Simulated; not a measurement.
# BCl2 (doublet): inputs that go wrong at distance B1–Cl2 = 1.937 Å

2 inputs are run for BCl2 (doublet) as typed; the log has to tell whether the result can be used and what must change.

Method: the settings change from run to run; program: unnamed code, Gaussian basis.

## Step 1: The system

The geometry derives from a PBE0/def2-TZVP stationary point (not a proven minimum). One bond is set to the value named and the two fragments are kept rigid.

3 atoms, charge 0, spin multiplicity 2.

Atoms are counted from 1 here; the program's logs count them from 0.

Bond lengths: B1–Cl2 1.937 Å, B1–Cl3 1.720 Å. Angles: Cl2–B1–Cl3 125.4°.

## Step 2: Attempt 1

in.yaml

```yaml
crystal:
  periodic: [false, false, false]
  atoms:
    - {symbol: B, position_ang: [0.000000, -0.727258, 0.083679]}
    - {symbol: Cl, position_ang: [0.000000, 0.160623, -1.637842]}
    - {symbol: Cl, position_ang: [0.000000, 0.061146, 1.612325]}
basis:
  gaussian: {orbitals: cc-pVDZ}
magnetization: {spin_polarized: false, initial_magnetization: 1}
correlation: {method: sc_nevpt2, electrons: outside_noble_gas, active_space: {window: {electrons: 2, orbitals: 1}}}
accuracy: high
```

On the command line:

```bash
> dft run in.yaml --threads 1 --pin off --events-out ev --progress --plain --max-ram 2393MiB
```

Log:

```text
Functional definition: HF
  name "HF"
  cite "Fock, Z. Phys. 61, 126 (1930) doi:10.1007/BF01340294"
  parent pbe
  exchange = exact_x
  correlation = 0
1050 factors; integrals over basis functions are off by at most 3.9e-9 eV
mean field evaluation 1: about -25677.6980 eV, gradient 1.6e1 eV
mean field evaluation 2: about -25677.7327 eV, gradient 1.6e1 eV
mean field evaluation 4: about -25679.3045 eV, gradient 2.3e0 eV
mean field evaluation 8: about -25679.3916 eV, gradient 1.6e-1 eV
mean field evaluation 16: about -25679.3919 eV, gradient 5.6e-8 eV
mean field -25679.39190050 eV, -943.7002462263 hartree, gradient 5.6e-8 eV, S^2 0.750000; 0 other end points of the search recorded, 0 dependent functions left out
reference -25679.39190050 eV, -943.7002462263 hartree; 20, 19 occupied and 30, 31 virtual orbitals, 1050 factors
Error: 2 electrons in 1 orbitals form no window around the highest filled level of the reference
```

It took 0.93 s on 1 thread of Arm Neoverse V1, shared host.

Diagnosis: The run stopped with an error. The active window can't be built from these electrons and orbitals. To mend it, choose counts that fit the spin, the electrons and the basis.

## Step 3: Attempt 2

in.yaml

```yaml
crystal:
  periodic: [false, false, false]
  atoms:
    - {symbol: B, position_ang: [0.000000, -0.727258, 0.083679]}
    - {symbol: Cl, position_ang: [0.000000, 0.160623, -1.637842]}
    - {symbol: Cl, position_ang: [0.000000, 0.061146, 1.612325]}
basis:
  gaussian: {orbitals: cc-pVDZ}
magnetization: {spin_polarized: false, initial_magnetization: 1}
correlation: {method: fic_mrcisd_q, electrons: outside_noble_gas, active_space: {window: {electrons: 23, orbitals: 14}}}
scf: {omitted_lower_state_checks: [cluster_reference]}
```

Launched as before.

Log:

```text
Functional definition: HF
  name "HF"
  cite "Fock, Z. Phys. 61, 126 (1930) doi:10.1007/BF01340294"
  parent pbe
  exchange = exact_x
  correlation = 0
these checks for a lower state are left out or cut short: cluster_reference
521 factors; integrals over basis functions are off by at most 1.0e-3 eV
mean field evaluation 1: about -25677.6830 eV, gradient 1.6e1 eV
mean field evaluation 2: about -25677.7289 eV, gradient 1.6e1 eV
mean field evaluation 4: about -25679.3012 eV, gradient 2.3e0 eV
mean field evaluation 8: about -25679.3916 eV, gradient 1.5e-1 eV
mean field -25679.39182625 eV, -943.7002434977 hartree, gradient 5.2e-6 eV, S^2 0.750000; 0 other end points of the search recorded, 0 dependent functions left out
reference -25679.39182625 eV, -943.7002434977 hartree; 20, 19 occupied and 30, 31 virtual orbitals, 521 factors
Error: with the contracted functions of a state the run needs 3.07 GiB of memory, and 2.33 GiB are given
refused for memory
```

Run time: 0.45 s. Hardware: 1 thread of Arm Neoverse V1, shared host.

**Diagnosis.** The program refused it for memory. The method needs more than --max-ram allows. Cure: a smaller space or basis, or more memory.

## Step 4: Summary

```
attempt                    level                ended                                                               cause    time
      1      NEVPT2(2,1)/cc-pVDZ  stopped by an error  the active window can't be built from these electrons and orbitals  0.93 s
      2  MRCISD+Q(23,14)/cc-pVDZ        out of memory                         the method needs more than --max-ram allows  0.45 s
```

1 stopped by an error, 1 out of memory.
